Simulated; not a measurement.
# Al2H (quartet): wB97M-V, B2PLYP over a scan of the distance Al1–Al2, cc-pVDZ

How well do these functionals follow the top wave-function level for Al2H (quartet) over a scan of the distance Al1–Al2?

Computed with an electronic-structure code, Gaussian basis. Level: cc-pVDZ, all electrons in the functionals, frozen cores in the correlation of double hybrids and RPA.

Plan: wB97M-V, B2PLYP, at 1.910 Å; 2.099 Å; 2.360 Å; 2.554 Å; 2.870 Å; 3.215 Å; 3.831 Å; 4.282 Å; 5.239 Å; 6.453 Å; 7.967 Å.

8 further runs of the same task are left out: 8 for a known fault of the program.

## (1) The system

The geometry derives from a PBE0/def2-TZVP stationary point (not a proven minimum). One bond is set to the value named and the two fragments are kept rigid.

3 atoms, charge 0, spin multiplicity 4.

Atoms are counted from 1 here; the program's logs count them from 0.

Bond lengths: Al1–Al2 2.360 Å, Al1–H3 1.583 Å. Angles: Al2–Al1–H3 180.0°.

No dispersion term is added; wB97M-V holds VV10 nonlocal correlation.

The geometry shown and the zero of energy belong to the point 2.360 Å. The yardstick, FCI, and other wave-function levels (R restricted, U unrestricted, valence and pair active spaces) come from earlier runs.

## (2) wB97M-V, 1.910 Å

Contents of in.yaml:

```yaml
crystal:
  periodic: [false, false, false]
  atoms:
    - {symbol: Al, position_ang: [0.000000, 0.000000, 0.108918]}
    - {symbol: Al, position_ang: [0.000000, 0.000000, -1.801082]}
    - {symbol: H, position_ang: [0.000000, 0.000000, 1.692165]}
basis:
  gaussian: {orbitals: cc-pVDZ}
magnetization: {spin_polarized: true, initial_magnetization: 3}
hamiltonian: {xc: {name: wB97M-V}}
output: {forces: true, orbitals: {seedname: orbitals}}
```

Run with:

```
dft run in.yaml --threads 1 --pin off --events-out ev --progress --plain --max-ram 4096MiB --backend cpu
```

What it wrote, cut to the lines that bear on the results:

```text
Functional definition: wB97M-V
  name "wB97M-V"
  cite "Mardirossian & Head-Gordon, J. Chem. Phys. 144, 214110 (2016) doi:10.1063/1.4952647"
  cite "Becke, J. Chem. Phys. 107, 8554 (1997) doi:10.1063/1.475007"
  cite "Vydrov & Van Voorhis, J. Chem. Phys. 133, 244103 (2010) doi:10.1063/1.3521275"
  # Of w^i u^j: cxij and so on, Table III.
[...]
  gx(w, u) = 1 - cx + cx01*u + cx10*w
  gss(w, u) = css00 + css04*u^4 + css10*w + css20*w^2 + css43*w^4*u^3
  gos(w, u) = cos00 + cos10*w + (cos20 + cos21*u)*w^2 + (cos60 + cos61*u)*w^6
[...]
      + integral(e_c_pw_mod_opposite_spin*gos(b97_w_opposite, b97_u_opposite)) + vv10(b, c)
406 factors; integrals over basis functions are off by at most 9.0e-4 eV
151 factors; integrals over basis functions are off by at most 2.0e-5 eV
[...]
mean field -13204.03325654 eV, -485.2392721625 hartree, gradient 6.8e-5 eV, S^2 3.751559; 0 other end points of the search recorded, 0 dependent functions left out
[...]
reference -13204.03329052 eV, -485.2392734112 hartree; 15, 12 occupied and 26, 29 virtual orbitals, 406 factors
Total energy: -13204.03329052 eV, -485.2392734112 hartree
Atom 0 at     0.000000     0.000000     0.108918 Å, force     0.000000     0.000000     9.991743 eV/Å
Atom 1 at     0.000000     0.000000    -1.801082 Å, force     0.000000    -0.000000   -10.025556 eV/Å
Atom 2 at     0.000000     0.000000     1.692165 Å, force     0.000000    -0.000000     0.033813 eV/Å
Dipole moment:     0.000000     0.000000    -0.080247 e Å
```

Wall time 4.8 s (1 thread of AMD EPYC 7R13, shared host).

From the report: ⟨S²⟩ of the determinant 3.752 (pure quartet: 3.75).

## (3) wB97M-V, 2.099 Å

Contents of in.yaml:

```yaml
crystal:
  periodic: [false, false, false]
  atoms:
    - {symbol: Al, position_ang: [0.000000, 0.000000, 0.171918]}
    - {symbol: Al, position_ang: [0.000000, 0.000000, -1.927082]}
    - {symbol: H, position_ang: [0.000000, 0.000000, 1.755165]}
basis:
  gaussian: {orbitals: cc-pVDZ}
magnetization: {spin_polarized: true, initial_magnetization: 3}
hamiltonian: {xc: {name: wB97M-V}}
output: {forces: true, orbitals: {seedname: orbitals}}
```

Launched as before.

What it wrote, cut to the lines that bear on the results:

```text
Functional definition: wB97M-V
  name "wB97M-V"
  cite "Mardirossian & Head-Gordon, J. Chem. Phys. 144, 214110 (2016) doi:10.1063/1.4952647"
  cite "Becke, J. Chem. Phys. 107, 8554 (1997) doi:10.1063/1.475007"
  cite "Vydrov & Van Voorhis, J. Chem. Phys. 133, 244103 (2010) doi:10.1063/1.3521275"
  # Of w^i u^j: cxij and so on, Table III.
[...]
  gx(w, u) = 1 - cx + cx01*u + cx10*w
  gss(w, u) = css00 + css04*u^4 + css10*w + css20*w^2 + css43*w^4*u^3
  gos(w, u) = cos00 + cos10*w + (cos20 + cos21*u)*w^2 + (cos60 + cos61*u)*w^6
[...]
      + integral(e_c_pw_mod_opposite_spin*gos(b97_w_opposite, b97_u_opposite)) + vv10(b, c)
406 factors; integrals over basis functions are off by at most 9.7e-4 eV
151 factors; integrals over basis functions are off by at most 2.1e-5 eV
[...]
mean field -13205.32687801 eV, -485.2868118747 hartree, gradient 2.4e-5 eV, S^2 3.752202; 0 other end points of the search recorded, 0 dependent functions left out
[...]
reference -13205.32691214 eV, -485.2868131291 hartree; 15, 12 occupied and 26, 29 virtual orbitals, 406 factors
Total energy: -13205.32691214 eV, -485.2868131291 hartree
Atom 0 at     0.000000     0.000000     0.171918 Å, force     0.000000    -0.000000     4.187577 eV/Å
Atom 1 at     0.000000     0.000000    -1.927082 Å, force     0.000000     0.000000    -4.180111 eV/Å
Atom 2 at     0.000000     0.000000     1.755165 Å, force     0.000000     0.000000    -0.007466 eV/Å
Dipole moment:    -0.000000     0.000000    -0.088076 e Å
```

Run time: 5.5 s. Hardware: 1 thread of AMD EPYC 7R13, shared host.

From the report: ⟨S²⟩ of the determinant 3.752 (pure quartet: 3.75).

## (4) wB97M-V, 2.360 Å

Contents of in.yaml:

```yaml
crystal:
  periodic: [false, false, false]
  atoms:
    - {symbol: Al, position_ang: [0.000000, 0.000000, 0.259056]}
    - {symbol: Al, position_ang: [0.000000, 0.000000, -2.101360]}
    - {symbol: H, position_ang: [0.000000, 0.000000, 1.842303]}
basis:
  gaussian: {orbitals: cc-pVDZ}
magnetization: {spin_polarized: true, initial_magnetization: 3}
hamiltonian: {xc: {name: wB97M-V}}
output: {orbitals: {seedname: orbitals}}
```

The command is unchanged.

What it wrote, cut to the lines that bear on the results:

```text
Functional definition: wB97M-V
  name "wB97M-V"
  cite "Mardirossian & Head-Gordon, J. Chem. Phys. 144, 214110 (2016) doi:10.1063/1.4952647"
  cite "Becke, J. Chem. Phys. 107, 8554 (1997) doi:10.1063/1.475007"
  cite "Vydrov & Van Voorhis, J. Chem. Phys. 133, 244103 (2010) doi:10.1063/1.3521275"
  # Of w^i u^j: cxij and so on, Table III.
[...]
  gx(w, u) = 1 - cx + cx01*u + cx10*w
  gss(w, u) = css00 + css04*u^4 + css10*w + css20*w^2 + css43*w^4*u^3
  gos(w, u) = cos00 + cos10*w + (cos20 + cos21*u)*w^2 + (cos60 + cos61*u)*w^6
[...]
      + integral(e_c_pw_mod_opposite_spin*gos(b97_w_opposite, b97_u_opposite)) + vv10(b, c)
406 factors; integrals over basis functions are off by at most 1.0e-3 eV
151 factors; integrals over basis functions are off by at most 2.4e-5 eV
[...]
mean field -13205.80025933 eV, -485.3042083175 hartree, gradient 4.9e-5 eV, S^2 3.753859; 0 other end points of the search recorded, 0 dependent functions left out
reference -13205.80029375 eV, -485.3042095824 hartree; 15, 12 occupied and 26, 29 virtual orbitals, 406 factors
Total energy: -13205.80029375 eV, -485.3042095824 hartree
```

Wall time 4.9 s (1 thread of AMD EPYC 7R13, shared host).

From the report: ⟨S²⟩ of the determinant 3.754 (pure quartet: 3.75).

## (5) wB97M-V, 2.554 Å

Contents of in.yaml:

```yaml
crystal:
  periodic: [false, false, false]
  atoms:
    - {symbol: Al, position_ang: [0.000000, 0.000000, 0.323584]}
    - {symbol: Al, position_ang: [0.000000, 0.000000, -2.230416]}
    - {symbol: H, position_ang: [0.000000, 0.000000, 1.906831]}
basis:
  gaussian: {orbitals: cc-pVDZ}
magnetization: {spin_polarized: true, initial_magnetization: 3}
hamiltonian: {xc: {name: wB97M-V}}
output: {orbitals: {seedname: orbitals}}
```

Launched as before.

What it wrote, cut to the lines that bear on the results:

```text
Functional definition: wB97M-V
  name "wB97M-V"
  cite "Mardirossian & Head-Gordon, J. Chem. Phys. 144, 214110 (2016) doi:10.1063/1.4952647"
  cite "Becke, J. Chem. Phys. 107, 8554 (1997) doi:10.1063/1.475007"
  cite "Vydrov & Van Voorhis, J. Chem. Phys. 133, 244103 (2010) doi:10.1063/1.3521275"
  # Of w^i u^j: cxij and so on, Table III.
[...]
  gx(w, u) = 1 - cx + cx01*u + cx10*w
  gss(w, u) = css00 + css04*u^4 + css10*w + css20*w^2 + css43*w^4*u^3
  gos(w, u) = cos00 + cos10*w + (cos20 + cos21*u)*w^2 + (cos60 + cos61*u)*w^6
[...]
      + integral(e_c_pw_mod_opposite_spin*gos(b97_w_opposite, b97_u_opposite)) + vv10(b, c)
406 factors; integrals over basis functions are off by at most 1.0e-3 eV
151 factors; integrals over basis functions are off by at most 2.0e-5 eV
[...]
mean field -13205.65566176 eV, -485.2988944548 hartree, gradient 6.5e-5 eV, S^2 3.755631; 1 other end points of the search recorded, 0 dependent functions left out
reference -13205.65569641 eV, -485.2988957283 hartree; 15, 12 occupied and 26, 29 virtual orbitals, 406 factors
Total energy: -13205.65569641 eV, -485.2988957283 hartree
```

Run time: 5.5 s. Hardware: 1 thread of AMD EPYC 7R13, shared host.

From the report: ⟨S²⟩ of the determinant 3.756 (pure quartet: 3.75).

From 2.360 Å: +0.145 eV.

## (6) wB97M-V, 2.870 Å

Contents of in.yaml:

```yaml
crystal:
  periodic: [false, false, false]
  atoms:
    - {symbol: Al, position_ang: [0.000000, 0.000000, 0.428918]}
    - {symbol: Al, position_ang: [0.000000, 0.000000, -2.441082]}
    - {symbol: H, position_ang: [0.000000, 0.000000, 2.012165]}
basis:
  gaussian: {orbitals: cc-pVDZ}
magnetization: {spin_polarized: true, initial_magnetization: 3}
hamiltonian: {xc: {name: wB97M-V}}
output: {orbitals: {seedname: orbitals}}
```

Launched as before.

What it wrote, cut to the lines that bear on the results:

```text
Functional definition: wB97M-V
  name "wB97M-V"
  cite "Mardirossian & Head-Gordon, J. Chem. Phys. 144, 214110 (2016) doi:10.1063/1.4952647"
  cite "Becke, J. Chem. Phys. 107, 8554 (1997) doi:10.1063/1.475007"
  cite "Vydrov & Van Voorhis, J. Chem. Phys. 133, 244103 (2010) doi:10.1063/1.3521275"
  # Of w^i u^j: cxij and so on, Table III.
[...]
  gx(w, u) = 1 - cx + cx01*u + cx10*w
  gss(w, u) = css00 + css04*u^4 + css10*w + css20*w^2 + css43*w^4*u^3
  gos(w, u) = cos00 + cos10*w + (cos20 + cos21*u)*w^2 + (cos60 + cos61*u)*w^6
[...]
      + integral(e_c_pw_mod_opposite_spin*gos(b97_w_opposite, b97_u_opposite)) + vv10(b, c)
406 factors; integrals over basis functions are off by at most 1.1e-3 eV
151 factors; integrals over basis functions are off by at most 2.4e-5 eV
[...]
mean field -13205.11433332 eV, -485.2790010017 hartree, gradient 2.7e-5 eV, S^2 3.756839; 3 other end points of the search recorded, 0 dependent functions left out
reference -13205.11436838 eV, -485.2790022901 hartree; 15, 12 occupied and 26, 29 virtual orbitals, 406 factors
Total energy: -13205.11436838 eV, -485.2790022901 hartree
```

Wall time 6 s (1 thread of AMD EPYC 7R13, shared host).

From the report: ⟨S²⟩ of the determinant 3.757 (pure quartet: 3.75).

From 2.360 Å: +0.686 eV.

## (7) wB97M-V, 3.215 Å

Contents of in.yaml:

```yaml
crystal:
  periodic: [false, false, false]
  atoms:
    - {symbol: Al, position_ang: [0.000000, 0.000000, 0.543918]}
    - {symbol: Al, position_ang: [0.000000, 0.000000, -2.671082]}
    - {symbol: H, position_ang: [0.000000, 0.000000, 2.127165]}
basis:
  gaussian: {orbitals: cc-pVDZ}
magnetization: {spin_polarized: true, initial_magnetization: 3}
hamiltonian: {xc: {name: wB97M-V}}
output: {forces: true, orbitals: {seedname: orbitals}}
```

The command is unchanged.

What it wrote, cut to the lines that bear on the results:

```text
Functional definition: wB97M-V
  name "wB97M-V"
  cite "Mardirossian & Head-Gordon, J. Chem. Phys. 144, 214110 (2016) doi:10.1063/1.4952647"
  cite "Becke, J. Chem. Phys. 107, 8554 (1997) doi:10.1063/1.475007"
  cite "Vydrov & Van Voorhis, J. Chem. Phys. 133, 244103 (2010) doi:10.1063/1.3521275"
  # Of w^i u^j: cxij and so on, Table III.
[...]
  gx(w, u) = 1 - cx + cx01*u + cx10*w
  gss(w, u) = css00 + css04*u^4 + css10*w + css20*w^2 + css43*w^4*u^3
  gos(w, u) = cos00 + cos10*w + (cos20 + cos21*u)*w^2 + (cos60 + cos61*u)*w^6
[...]
      + integral(e_c_pw_mod_opposite_spin*gos(b97_w_opposite, b97_u_opposite)) + vv10(b, c)
406 factors; integrals over basis functions are off by at most 1.1e-3 eV
151 factors; integrals over basis functions are off by at most 1.8e-5 eV
[...]
mean field -13204.52261009 eV, -485.2572555740 hartree, gradient 4.8e-7 eV, S^2 3.753937; 2 other end points of the search recorded, 0 dependent functions left out
[...]
reference -13204.52264569 eV, -485.2572568821 hartree; 15, 12 occupied and 26, 29 virtual orbitals, 406 factors
Total energy: -13204.52264569 eV, -485.2572568821 hartree
Atom 0 at     0.000000     0.000000     0.543918 Å, force    -0.000000    -0.000000    -1.732927 eV/Å
Atom 1 at     0.000000     0.000000    -2.671082 Å, force    -0.000000     0.000000     1.579669 eV/Å
Atom 2 at     0.000000     0.000000     2.127165 Å, force    -0.000000    -0.000000     0.153258 eV/Å
Dipole moment:     0.000000    -0.000000    -0.332781 e Å
```

Wall time 12 s (1 thread of AMD EPYC 7R13, shared host).

From the report: ⟨S²⟩ of the determinant 3.754 (pure quartet: 3.75).

From 2.360 Å: +1.278 eV.

## (8) wB97M-V, 3.831 Å

Contents of in.yaml:

```yaml
crystal:
  periodic: [false, false, false]
  atoms:
    - {symbol: Al, position_ang: [0.000000, 0.000000, 0.749251]}
    - {symbol: Al, position_ang: [0.000000, 0.000000, -3.081749]}
    - {symbol: H, position_ang: [0.000000, 0.000000, 2.332498]}
basis:
  gaussian: {orbitals: cc-pVDZ}
magnetization: {spin_polarized: true, initial_magnetization: 3}
hamiltonian: {xc: {name: wB97M-V}}
output: {forces: true, orbitals: {seedname: orbitals}}
```

Same command.

What it wrote, cut to the lines that bear on the results:

```text
Functional definition: wB97M-V
  name "wB97M-V"
  cite "Mardirossian & Head-Gordon, J. Chem. Phys. 144, 214110 (2016) doi:10.1063/1.4952647"
  cite "Becke, J. Chem. Phys. 107, 8554 (1997) doi:10.1063/1.475007"
  cite "Vydrov & Van Voorhis, J. Chem. Phys. 133, 244103 (2010) doi:10.1063/1.3521275"
  # Of w^i u^j: cxij and so on, Table III.
[...]
  gx(w, u) = 1 - cx + cx01*u + cx10*w
  gss(w, u) = css00 + css04*u^4 + css10*w + css20*w^2 + css43*w^4*u^3
  gos(w, u) = cos00 + cos10*w + (cos20 + cos21*u)*w^2 + (cos60 + cos61*u)*w^6
[...]
      + integral(e_c_pw_mod_opposite_spin*gos(b97_w_opposite, b97_u_opposite)) + vv10(b, c)
406 factors; integrals over basis functions are off by at most 1.1e-3 eV
151 factors; integrals over basis functions are off by at most 1.9e-5 eV
[...]
mean field -13203.87076062 eV, -485.2333005476 hartree, gradient 1.2e-5 eV, S^2 3.753026; 4 other end points of the search recorded, 0 dependent functions left out
[...]
reference -13203.87079826 eV, -485.2333019310 hartree; 15, 12 occupied and 26, 29 virtual orbitals, 406 factors
Total energy: -13203.87079826 eV, -485.2333019310 hartree
Atom 0 at     0.000000     0.000000     0.749251 Å, force     0.000000    -0.000000    -0.758708 eV/Å
Atom 1 at     0.000000     0.000000    -3.081749 Å, force    -0.000000    -0.000000     0.511289 eV/Å
Atom 2 at     0.000000     0.000000     2.332498 Å, force    -0.000000    -0.000000     0.247419 eV/Å
Dipole moment:     0.000000    -0.000000    -0.227447 e Å
```

It took 12 s on 1 thread of AMD EPYC 7R13, shared host.

From the report: ⟨S²⟩ of the determinant 3.753 (pure quartet: 3.75).

From 2.360 Å: +1.929 eV.

## (9) wB97M-V, 4.282 Å

Contents of in.yaml:

```yaml
crystal:
  periodic: [false, false, false]
  atoms:
    - {symbol: Al, position_ang: [0.000000, 0.000000, 0.899584]}
    - {symbol: Al, position_ang: [0.000000, 0.000000, -3.382416]}
    - {symbol: H, position_ang: [0.000000, 0.000000, 2.482831]}
basis:
  gaussian: {orbitals: cc-pVDZ}
magnetization: {spin_polarized: true, initial_magnetization: 3}
hamiltonian: {xc: {name: wB97M-V}}
output: {forces: true, orbitals: {seedname: orbitals}}
```

Launched as before.

What it wrote, cut to the lines that bear on the results:

```text
Functional definition: wB97M-V
  name "wB97M-V"
  cite "Mardirossian & Head-Gordon, J. Chem. Phys. 144, 214110 (2016) doi:10.1063/1.4952647"
  cite "Becke, J. Chem. Phys. 107, 8554 (1997) doi:10.1063/1.475007"
  cite "Vydrov & Van Voorhis, J. Chem. Phys. 133, 244103 (2010) doi:10.1063/1.3521275"
  # Of w^i u^j: cxij and so on, Table III.
[...]
  gx(w, u) = 1 - cx + cx01*u + cx10*w
  gss(w, u) = css00 + css04*u^4 + css10*w + css20*w^2 + css43*w^4*u^3
  gos(w, u) = cos00 + cos10*w + (cos20 + cos21*u)*w^2 + (cos60 + cos61*u)*w^6
[...]
      + integral(e_c_pw_mod_opposite_spin*gos(b97_w_opposite, b97_u_opposite)) + vv10(b, c)
406 factors; integrals over basis functions are off by at most 1.1e-3 eV
151 factors; integrals over basis functions are off by at most 2.0e-5 eV
[...]
mean field -13203.72753669 eV, -485.2280371655 hartree, gradient 5.2e-6 eV, S^2 3.753067; 2 other end points of the search recorded, 0 dependent functions left out
[...]
reference -13203.72757568 eV, -485.2280385984 hartree; 15, 12 occupied and 26, 29 virtual orbitals, 406 factors
Total energy: -13203.72757568 eV, -485.2280385984 hartree
Atom 0 at     0.000000     0.000000     0.899584 Å, force     0.000000    -0.000000    -0.458830 eV/Å
Atom 1 at     0.000000     0.000000    -3.382416 Å, force    -0.000000     0.000000     0.180207 eV/Å
Atom 2 at     0.000000     0.000000     2.482831 Å, force     0.000000     0.000000     0.278622 eV/Å
Dipole moment:    -0.000000     0.000000    -0.160207 e Å
```

Run time: 10 s. Hardware: 1 thread of AMD EPYC 7R13, shared host.

From the report: ⟨S²⟩ of the determinant 3.753 (pure quartet: 3.75).

From 2.360 Å: +2.073 eV.

## (10) wB97M-V, 5.239 Å

Contents of in.yaml:

```yaml
crystal:
  periodic: [false, false, false]
  atoms:
    - {symbol: Al, position_ang: [0.000000, 0.000000, 1.218584]}
    - {symbol: Al, position_ang: [0.000000, 0.000000, -4.020416]}
    - {symbol: H, position_ang: [0.000000, 0.000000, 2.801831]}
basis:
  gaussian: {orbitals: cc-pVDZ}
magnetization: {spin_polarized: true, initial_magnetization: 3}
hamiltonian: {xc: {name: wB97M-V}}
output: {orbitals: {seedname: orbitals}}
```

The command is unchanged.

What it wrote, cut to the lines that bear on the results:

```text
Functional definition: wB97M-V
  name "wB97M-V"
  cite "Mardirossian & Head-Gordon, J. Chem. Phys. 144, 214110 (2016) doi:10.1063/1.4952647"
  cite "Becke, J. Chem. Phys. 107, 8554 (1997) doi:10.1063/1.475007"
  cite "Vydrov & Van Voorhis, J. Chem. Phys. 133, 244103 (2010) doi:10.1063/1.3521275"
  # Of w^i u^j: cxij and so on, Table III.
[...]
  gx(w, u) = 1 - cx + cx01*u + cx10*w
  gss(w, u) = css00 + css04*u^4 + css10*w + css20*w^2 + css43*w^4*u^3
  gos(w, u) = cos00 + cos10*w + (cos20 + cos21*u)*w^2 + (cos60 + cos61*u)*w^6
[...]
      + integral(e_c_pw_mod_opposite_spin*gos(b97_w_opposite, b97_u_opposite)) + vv10(b, c)
406 factors; integrals over basis functions are off by at most 1.1e-3 eV
152 factors; integrals over basis functions are off by at most 1.9e-5 eV
[...]
mean field -13203.65659208 eV, -485.2254299990 hartree, gradient 4.4e-6 eV, S^2 3.753071; 2 other end points of the search recorded, 0 dependent functions left out
reference -13203.65663347 eV, -485.2254315203 hartree; 15, 12 occupied and 26, 29 virtual orbitals, 406 factors
Total energy: -13203.65663347 eV, -485.2254315203 hartree
```

Run time: 12 s. Hardware: 1 thread of AMD EPYC 7R13, shared host.

From the report: ⟨S²⟩ of the determinant 3.753 (pure quartet: 3.75).

From 2.360 Å: +2.144 eV.

## (11) wB97M-V, 6.453 Å

Contents of in.yaml:

```yaml
crystal:
  periodic: [false, false, false]
  atoms:
    - {symbol: Al, position_ang: [0.000000, 0.000000, 1.623251]}
    - {symbol: Al, position_ang: [0.000000, 0.000000, -4.829749]}
    - {symbol: H, position_ang: [0.000000, 0.000000, 3.206498]}
basis:
  gaussian: {orbitals: cc-pVDZ}
magnetization: {spin_polarized: true, initial_magnetization: 3}
hamiltonian: {xc: {name: wB97M-V}}
output: {forces: true, orbitals: {seedname: orbitals}}
```

The command is unchanged.

What it wrote, cut to the lines that bear on the results:

```text
Functional definition: wB97M-V
  name "wB97M-V"
  cite "Mardirossian & Head-Gordon, J. Chem. Phys. 144, 214110 (2016) doi:10.1063/1.4952647"
  cite "Becke, J. Chem. Phys. 107, 8554 (1997) doi:10.1063/1.475007"
  cite "Vydrov & Van Voorhis, J. Chem. Phys. 133, 244103 (2010) doi:10.1063/1.3521275"
  # Of w^i u^j: cxij and so on, Table III.
[...]
  gx(w, u) = 1 - cx + cx01*u + cx10*w
  gss(w, u) = css00 + css04*u^4 + css10*w + css20*w^2 + css43*w^4*u^3
  gos(w, u) = cos00 + cos10*w + (cos20 + cos21*u)*w^2 + (cos60 + cos61*u)*w^6
[...]
      + integral(e_c_pw_mod_opposite_spin*gos(b97_w_opposite, b97_u_opposite)) + vv10(b, c)
406 factors; integrals over basis functions are off by at most 1.1e-3 eV
152 factors; integrals over basis functions are off by at most 1.9e-5 eV
[...]
mean field -13203.65223314 eV, -485.2252698110 hartree, gradient 2.0e-9 eV, S^2 3.753105; 4 other end points of the search recorded, 0 dependent functions left out
[...]
reference -13203.65227785 eV, -485.2252714542 hartree; 15, 12 occupied and 26, 29 virtual orbitals, 406 factors
Total energy: -13203.65227785 eV, -485.2252714542 hartree
Atom 0 at     0.000000     0.000000     1.623251 Å, force     0.000000     0.000000    -0.309775 eV/Å
Atom 1 at     0.000000     0.000000    -4.829749 Å, force    -0.000000    -0.000000     0.006714 eV/Å
Atom 2 at     0.000000     0.000000     3.206498 Å, force    -0.000000    -0.000000     0.303061 eV/Å
Dipole moment:     0.000000    -0.000000    -0.156170 e Å
```

Run time: 28 s. Hardware: 1 thread of AMD EPYC 7R13, shared host.

From the report: ⟨S²⟩ of the determinant 3.753 (pure quartet: 3.75).

From 2.360 Å: +2.148 eV.

(Continued in part 2 of 2.)
